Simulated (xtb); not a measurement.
xtb input (GFN1-xTB):

```bash
xtb mol.xyz --gfn 1 --sp --chrg 1 --uhf 0
```
mol.xyz:
```
2

N     -0.00000000    -0.00000000    -0.56338698
O      0.00000000     0.00000000     0.49296360
```

Output:

```
           -------------------------------------------------
          |                Calculation Setup                |
           -------------------------------------------------

           -------------------------------------------------
          |                 G F N 1 - x T B                 |
           -------------------------------------------------

        Reference                      10.1021/acs.jctc.7b00118
      * Hamiltonian:
        H0-scaling (s, p, d)           1.850000    2.250000    2.000000
        zeta-weighting                 0.000000
      * Dispersion:
        s8                             2.400000
        a1                             0.630000
        a2                             5.000000
        s9                             0.000000
      * Repulsion:
        kExp                           1.500000
        rExp                           1.000000
      * Coulomb:
        alpha                          2.000000
        third order                    atomic
        anisotropic                    false
      * Halogen bond correction:
        rad-scale                      1.300000
        damping                        0.440000

          ...................................................
          :                      SETUP                      :
          :.................................................:
          :  # basis functions                   8          :
          :  # atomic orbitals                   8          :
          :  # shells                            4          :
          :  # electrons                        10          :
          :  # halogen bonds                     0          :
          :  max. iterations                   250          :
          :  Hamiltonian                  GFN1-xTB          :
          :  restarted?                      false          :
          :  GBSA solvation                  false          :
          :  PC potential                    false          :
          :  electronic temp.          300.0000000     K    :
          :  accuracy                    1.0000000          :
          :  -> integral cutoff          0.2500000E+02      :
          :  -> integral neglect         0.1000000E-07      :
          :  -> SCF convergence          0.1000000E-05 Eh   :
          :  -> wf. convergence          0.2000000E-04 e    :
          :  Broyden damping             0.4000000          :
          :  net charge                          1          :
          :  unpaired electrons                  0          :
          ...................................................

 iter      E             dE          RMSdq      gap      omega  full diag
   1     -7.1185718 -0.711857E+01  0.941E+00    6.70       0.0  T
   2     -7.2290579 -0.110486E+00  0.244E+00    6.87       1.0  T
   3     -7.2351738 -0.611594E-02  0.100E+00    6.85       1.0  T
   4     -7.2350737  0.100134E-03  0.380E-01    6.85       1.0  T
   5     -7.2352909 -0.217171E-03  0.725E-03    6.85       9.8  T
   6     -7.2352910 -0.759578E-07  0.735E-04    6.85      96.2  T
   7     -7.2352910 -0.663746E-09  0.859E-06    6.85    8231.4  T
   8     -7.2352910 -0.110134E-12  0.481E-10    6.85  100000.0  T

   *** convergence criteria satisfied after 8 iterations ***

         #    Occupation            Energy/Eh            Energy/eV
      -------------------------------------------------------------
         1        2.0000           -1.3722531             -37.3409
         2        2.0000           -1.2002368             -32.6601
         3        2.0000           -1.1388538             -30.9898
         4        2.0000           -1.1388538             -30.9898
         5        2.0000           -1.0290514             -28.0019 (HOMO)
         6                         -0.7773066             -21.1516 (LUMO)
         7                         -0.7773066             -21.1516
         8                          0.6919561              18.8291
      -------------------------------------------------------------
                  HL-Gap            0.2517448 Eh            6.8503 eV
             Fermi-level           -0.9031790 Eh          -24.5768 eV

 SCC (total)                   0 d,  0 h,  0 min,  0.002 sec
 SCC setup                      ...        0 min,  0.000 sec (  3.896%)
 Dispersion                     ...        0 min,  0.000 sec (  1.913%)
 classical contributions        ...        0 min,  0.000 sec (  0.752%)
 integral evaluation            ...        0 min,  0.000 sec ( 12.267%)
 iterations                     ...        0 min,  0.001 sec ( 47.824%)
 molecular gradient             ...        0 min,  0.000 sec ( 25.130%)
 printout                       ...        0 min,  0.000 sec (  6.982%)

         :::::::::::::::::::::::::::::::::::::::::::::::::::::
         ::                     SUMMARY                     ::
         :::::::::::::::::::::::::::::::::::::::::::::::::::::
         :: total energy              -7.160541243335 Eh    ::
         :: gradient norm              0.045594049120 Eh/a0 ::
         :: HOMO-LUMO gap              6.850324418782 eV    ::
         ::.................................................::
         :: SCC energy                -7.235290955141 Eh    ::
         :: -> electrostatic           0.226373305764 Eh    ::
         :: repulsion energy           0.074874638047 Eh    ::
         :: dispersion energy         -0.000124926241 Eh    ::
         :: halogen bond corr.         0.000000000000 Eh    ::
         :: add. restraining           0.000000000000 Eh    ::
         :: total charge               1.000000000000 e     ::
         :::::::::::::::::::::::::::::::::::::::::::::::::::::

           -------------------------------------------------
          |                Property Printout                |
           -------------------------------------------------

    * Orbital Energies and Occupations

         #    Occupation            Energy/Eh            Energy/eV
      -------------------------------------------------------------
         1        2.0000           -1.3722531             -37.3409
         2        2.0000           -1.2002368             -32.6601
         3        2.0000           -1.1388538             -30.9898
         4        2.0000           -1.1388538             -30.9898
         5        2.0000           -1.0290514             -28.0019 (HOMO)
         6                         -0.7773066             -21.1516 (LUMO)
         7                         -0.7773066             -21.1516
         8                          0.6919561              18.8291
      -------------------------------------------------------------
                  HL-Gap            0.2517448 Eh            6.8503 eV
             Fermi-level           -0.9031790 Eh          -24.5768 eV

  Mulliken/CM5 charges         n(s)   n(p)   n(d)
     1N     0.82481  0.75326   1.616  2.559  0.000
     2O     0.17519  0.24674   1.683  4.141  0.000

Wiberg/Mayer (AO) data.
largest (>0.10) Wiberg bond orders for each atom

 ---------------------------------------------------------------------------
     #   Z sym  total        # sym  WBO       # sym  WBO       # sym  WBO
 ---------------------------------------------------------------------------
     1   7 N    2.738 --     2 O    2.738
     2   8 O    2.738 --     1 N    2.738
 ---------------------------------------------------------------------------

Topologies differ in total number of bonds
Writing topology from bond orders to xtbtopo.mol

 dipole moment from electron density (au)
     X       Y       Z
  -0.0000   0.0000  -0.5263  total (Debye):    1.338

           -------------------------------------------------
          | TOTAL ENERGY               -7.160541243335 Eh   |
          | GRADIENT NORM               0.045594049120 Eh/α |
Note: The following floating-point exceptions are signalling: IEEE_DENORMAL
normal termination of xtb
          | HOMO-LUMO GAP               6.850324418782 eV   |
           -------------------------------------------------

------------------------------------------------------------------------
------------------------------------------------------------------------
 total:
 SCF:
```
